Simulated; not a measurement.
In the unnamed program at the PBE level (PAW), Re in the hcp (Mg type) structure (P6_3/mmc) relaxes to a = 2.775 Å, c = 4.483 Å. Re has 12 nearest neighbours from 2.76 Å (anticuboctahedral).

Electronic character: metallic (no gap).

Measured, for comparison: V (Å³/atom) 14.62 [static lattice; 0 K; as given in K. Lejaeghere, V. Van Speybroeck, G. Van Oost et al., Critical reviews in solid state and materials sciences (2013), arXiv:1204.2733] against 14.95. The calculation is for a static lattice.

The cell was relaxed with PBE under the symmetry of its start. No spin polarisation was allowed. Axis ratios of metals converge slowly with the k-mesh, so a and c are less sure than the volume. Scalar-relativistic: spin–orbit coupling is off unless named, which matters more the heavier the elements.

Potentials: the earlier of the program's two PAW sets.
